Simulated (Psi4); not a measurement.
**A workflow on C2H5Cl (SMILES CCCl)**

Aim: a structure relaxation (r2SCAN/6-31G*), then the harmonic vibrations of C2H5Cl. 

The calculation is run with Psi4 1.11.

**The experiment to reproduce.**

NIST CCCBDB quotes, for the gas: dipole moment 2.05 D.

The runs below are set against these values where they give the same quantity.

## 1. The molecule

C2H5Cl: 8 atoms, total charge 0, spin state singlet. SMILES: `CCCl`. All atoms were displaced at random from a relaxed shape. The run starts from this shape.

Bond lengths: C1–C2 1.387 Å, C2–Cl3 1.782 Å, C1–H4 1.140 Å, C1–H5 1.028 Å, C1–H6 1.170 Å, C2–H7 0.991 Å, C2–H8 1.120 Å. Some angles: C1–C2–Cl3 108.6°, C1–C2–H7 113.5°, C1–C2–H8 115.5°, Cl3–C2–H7 107.1°, Cl3–C2–H8 105.9°, C2–C1–H4 112.3°, C2–C1–H5 114.2°, C2–C1–H6 114.9°, H7–C2–H8 105.7°, H4–C1–H5 103.7°.

## 2. A structure relaxation at r2SCAN/6-31G(d) (density fitting, Cartesian functions) (run 1)

File c2h5cl.dat:

```
memory 1600 mb

molecule {
  C
  C 1 R2
  Cl 2 R3 1 A3
  H 1 R4 2 A4 3 D4
  H 1 R5 4 A5 2 D5
  H 1 R6 5 A6 4 D6
  H 2 R7 1 A7 5 D7
  H 2 R8 7 A8 1 D8

  R2 = 1.386785
  R3 = 1.781656
  A3 = 108.56584
  R4 = 1.139939
  A4 = 112.2827
  D4 = 176.16043
  R5 = 1.027993
  A5 = 103.70222
  D5 = 123.82102
  R6 = 1.170175
  A6 = 104.60571
  D6 = -110.95098
  R7 = 0.990805
  A7 = 113.51345
  D7 = -60.57242
  R8 = 1.119771
  A8 = 105.73657
  D8 = 127.57011
  units angstrom
  symmetry c1
}

set basis 6-31G*
set geom_maxiter 60

result = optimize('r2scan')
```

On the command line:

```
psi4 -n 1 c2h5cl.dat c2h5cl.out
```

c2h5cl.out:

```text
[...]
  Running in c1 symmetry.
[...]
  Nuclear repulsion =  106.209136559114356
[...]
  Multiplicity = 1
[...]
  Nalpha       = 17
  Nbeta        = 17
[...]
    Number of basis functions: 59
[...]
   @DF-RKS iter   1:  -539.03179629010106    5.30363e-02   1.20534e-02 ADIIS/DIIS
[...]
   @DF-RKS iter   6:  -539.32143920289343   -1.59162e-12   5.55367e-09 DIIS
[...]
  @DF-RKS Final Energy:  -539.32143920289343
   => Energetics <=
    Nuclear Repulsion Energy =            102.2012950009288375
    One-Electron Energy =                -943.8101764059488232
    Two-Electron Energy =                 343.1443481814209804
    DFT Exchange-Correlation Energy =     -40.8569059792944955
    Empirical Dispersion Energy =           0.0000000000000000
    VV10 Nonlocal Energy =                  0.0000000000000000
    Total Energy =                       -539.3214392028934299
[...]
 Multipole Moments:
 ------------------------------------------------------------------------------------
     Multipole            Electronic (a.u.)      Nuclear  (a.u.)        Total (a.u.)
 ------------------------------------------------------------------------------------
 L = 1.  Multiply by 2.5417464519 to convert [e a0] to [Debye]
 Dipole X            :         -0.0000002            0.0000013            0.0000011
 Dipole Y            :         -5.0966693            5.9124427            0.8157734
 Dipole Z            :          4.7615036           -5.1720528           -0.4105492
 Magnitude           :                                                    0.9132562
[...]
  -Total Gradient:
     Atom            X                  Y                   Z
    ------   -----------------  -----------------  -----------------
       1        0.000015982638     0.000102744779    -0.000032432618
       2        0.000000667057     0.000021858413    -0.000014935908
       3       -0.000001365614     0.000258540022     0.000002851024
       4       -0.000001856341     0.000060362889    -0.000099012607
       5       -0.000019248009     0.000042425401    -0.000033716927
       6        0.000006438323     0.000057306498    -0.000026237473
       7       -0.000002797719     0.000194028241    -0.000073197454
       8        0.000002140165     0.000186511063    -0.000077915325
[...]
    Final optimized geometry and variables:
    Molecular point group: c1
    Full point group: C1
    Geometry (in Angstrom), charge = 0, multiplicity = 1:
    C
    C             1          R2
    CL            2          R3      1          A3
    H             1          R4      2          A4      3          D4
    H             1          R5      4          A5      2          D5
    H             1          R6      5          A6      4          D6
    H             2          R7      1          A7      5          D7
    H             2          R8      7          A8      1          D8
    A3        =  111.3162087298
    A4        =  109.1988888783
[...]
```

Standard output:

```text
Optimizer: Optimization complete!
```

It took 1.7 min on 1 thread of Intel Xeon Platinum 8259CL at 2.50GHz (Skylake/Cascade Lake), shared host; peak memory 0.93 GiB.

Steps, from the record of the run:

| step | energy from the first frame kept (eV) | largest force (eV/Å) |
| --- | --- | --- |
| 0 | 0.0000 | 6.8530 |
| 1 | -0.7239 | 1.5945 |
| 2 | -0.7601 | 0.4388 |
| 3 | -0.7634 | 0.1461 |
| 4 | -0.7639 | 0.0441 |
| 5 | -0.7641 | 0.0200 |
| 6 | -0.7642 | 0.0182 |
| 7 | -0.7643 | 0.0158 |
| 8 | -0.7642 | 0.0133 |

After the run. Bond lengths: C1–C2 1.515 Å, C2–Cl3 1.815 Å, C1–H4 1.098 Å, C1–H5 1.095 Å, C1–H6 1.095 Å, C2–H7 1.094 Å, C2–H8 1.094 Å. Some angles: C1–C2–Cl3 111.3°, C1–C2–H7 112.0°, C1–C2–H8 112.0°, Cl3–C2–H7 106.1°, Cl3–C2–H8 106.1°, C2–C1–H4 109.2°, C2–C1–H5 111.1°, C2–C1–H6 111.1°, H7–C2–H8 108.9°, H4–C1–H5 108.4°.

## 3. Vibrational wavenumbers at r2SCAN/6-31G(d) (density fitting, Cartesian functions) (run 2)

File calc.dat:

```
memory 1600 mb

molecule system {
  0 1
  C     -0.89017250     1.17516210    -0.66965469
  C      0.41510669    -1.17149414     0.32089628
  Cl     3.49039218    -0.42331566     1.64416566
  H     -2.73826040     0.64866550    -1.45368694
  H      0.22401947     2.07101700    -2.16525008
  H     -1.18996432     2.55435981     0.84311832
  H      0.75488701    -2.55732101    -1.17389787
  H     -0.65947473    -2.07216217     1.83891706
  units au
}

set {
  basis                      6-31G*
  t                          298.15
  rotational_symmetry_number 1
}

frequency('r2scan')
```

On the command line:

```
psi4 -n 1 calc.dat calc.out
```

calc.out:

```text
[...]
  Running in c1 symmetry.
[...]
  Nuclear repulsion =  102.201306100889099
[...]
  Multiplicity = 1
[...]
  Nalpha       = 17
  Nbeta        = 17
[...]
    Number of basis functions: 59
[...]
   @DF-RKS iter   1:  -539.11103106142298   -2.02326e-01   1.07163e-02 ADIIS/DIIS
[...]
   @DF-RKS iter  11:  -539.32143640264496   -4.54747e-13   2.65300e-09 DIIS
[...]
  @DF-RKS Final Energy:  -539.32143640264496
   => Energetics <=
    Nuclear Repulsion Energy =            102.2122256538179954
    One-Electron Energy =                -943.8308929081293854
    Two-Electron Energy =                 343.1551067008255700
    DFT Exchange-Correlation Energy =     -40.8578758491591145
    Empirical Dispersion Energy =           0.0000000000000000
    VV10 Nonlocal Energy =                  0.0000000000000000
    Total Energy =                       -539.3214364026449630
[...]
  -Total Gradient:
     Atom            X                  Y                   Z
    ------   -----------------  -----------------  -----------------
       1       -0.000128386297    -0.000005381989     0.000038934948
       2       -0.000270150725    -0.000770611094     0.000010789215
       3       -0.000164671831    -0.000134034925    -0.000118333125
       4       -0.000088949900     0.000044620710    -0.000051612566
       5       -0.000033800314    -0.000005511315    -0.000041229692
       6       -0.000062967107     0.000002580290    -0.000022527137
       7       -0.000357817744     0.000409257238     0.000701118531
       8        0.000220822538     0.000236998318    -0.000896489013
[...]
  ==> Harmonic Vibrational Analysis <==
[...]
  Freq [cm^-1]                 274.7671            333.3014            661.9707
[...]
  IR activ [km/mol]             0.0796              3.6259             32.9497
[...]
  Freq [cm^-1]                 795.4013            989.7328           1092.4790
[...]
  IR activ [km/mol]             4.6146             23.6891              0.0001
[...]
  Freq [cm^-1]                1101.6827           1289.1851           1332.6864
[...]
  IR activ [km/mol]             1.3053              0.8196             42.5769
[...]
  Freq [cm^-1]                1426.3536           1507.6982           1511.2036
[...]
  IR activ [km/mol]             8.2526              8.8528              1.3378
[...]
  Freq [cm^-1]                1525.4482           3047.2324           3091.5282
[...]
  IR activ [km/mol]             3.3476             17.3707             17.2323
[...]
  Freq [cm^-1]                3129.5813           3140.3102           3165.2913
[...]
  IR activ [km/mol]            22.5804              0.6347             24.6757
[...]
  Total E_0, Enthalpy at 0 [K]                                                         -539.25442496 [Eh]
[...]
  Total H, Enthalpy at  298.15 [K]                                                     -539.24947593 [Eh]
[...]
  Total G, Gibbs energy at  298.15 [K]                                                 -539.28062759 [Eh]
[...]
```

Standard output:

```text
Warning: used thermodynamics relations inappropriate for low-frequency modes: ['274.7671' '333.3014']
```

It took 10 min on 1 thread of Intel Xeon Platinum 8259CL at 2.50GHz (Skylake/Cascade Lake), shared host; peak memory 0.91 GiB.

## 4. Results

```
                                                                       quantity             value
                                  run 1, r2SCAN/6-31G*: total energy at the end     -539.32144 Eh
                                            run 1, r2SCAN/6-31G*: dipole moment            2.32 D
                                              run 1, r2SCAN/6-31G*: HOMO energy          -7.14 eV
                                              run 1, r2SCAN/6-31G*: LUMO energy           0.16 eV
                                            run 1, r2SCAN/6-31G*: HOMO–LUMO gap           7.30 eV
                               run 2, r2SCAN/6-31G*: lowest harmonic wavenumber          275 cm⁻¹
                              run 2, r2SCAN/6-31G*: highest harmonic wavenumber         3165 cm⁻¹
                                        run 2, r2SCAN/6-31G*: zero-point energy      175.9 kJ/mol
run 2, r2SCAN/6-31G*: ideal-gas entropy at 298.15 K (symmetry number 1 as used)  65.6 cal/(mol K)
```

What this shows: The optimisation (run 1, r2SCAN/6-31G*) took 9 steps and changed the energy by -0.764 eV. All 18 modes (run 2, r2SCAN/6-31G*) are real, so the shape is a minimum at this level. The measured dipole moment is 2.05 D (NIST CCCBDB); the computed value is 0.27 D (13 %) too high.
